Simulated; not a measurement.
We consider fcc Ag, described by BLYP (PAW).

Settings: plane-wave cutoff 520 eV, 24×24×24 k mesh, Fermi–Dirac smearing 0.05 eV, no spin polarisation, scalar-relativistic PAW data made under PBE.

Energies at three volumes about the minimum:

| V (Å³/atom) | E − E_lowest (meV/atom) |
|---|---|
| 18.879 | 1.78 |
| 19.264 | 0.00 |
| 19.649 | 1.54 |

Task: Fit a parabola by hand: where is the minimum, what lattice constant follows, and what is the bulk modulus?

Result: Slopes: (0.00 − 1.78)/(19.264 − 18.879) = -4.623 and (1.54 − 0.00)/(19.649 − 19.264) = 4.000 meV/Å³. Curvature E″ = 2 × (4.000 − (-4.623))/(19.649 − 18.879) = 22.397 meV/Å⁶. From the middle of the first interval, the slope vanishes at V0 = 19.0715 − (-4.623)/22.397 = 19.278 Å³/atom. B = V0 E″ = 19.278 × 22.397 meV/Å³ × 0.1602 GPa per meV/Å³ = 69.2 GPa. With 4 atoms in the cube, a = (4 × 19.278)^(1/3) = 4.256 Å. The full Birch–Murnaghan fit to all volumes gives V0 = 19.269 Å³/atom and B0 = 68.9 GPa.

Measured, for comparison: bulk modulus 110 GPa (corrected for temperature and zero-point phonon effects, sources range from 104 to 111; as tabulated in Levämäki et al. (2014), arXiv:1402.3671); lattice constant a 4.062 Å (static lattice: zero-point anharmonic expansion removed, sources range from 4.056 to 4.063; as tabulated in Mejia-Rodriguez and Trickey (2018), arXiv:1807.09216). Computed less measured: bulk modulus -37 % (-34 % to -38 % over the range).

Note: the computed volume is over a tenth larger than the measured one for the same fcc phase. BLYP underbinds silver, which makes the crystal too large and too soft.
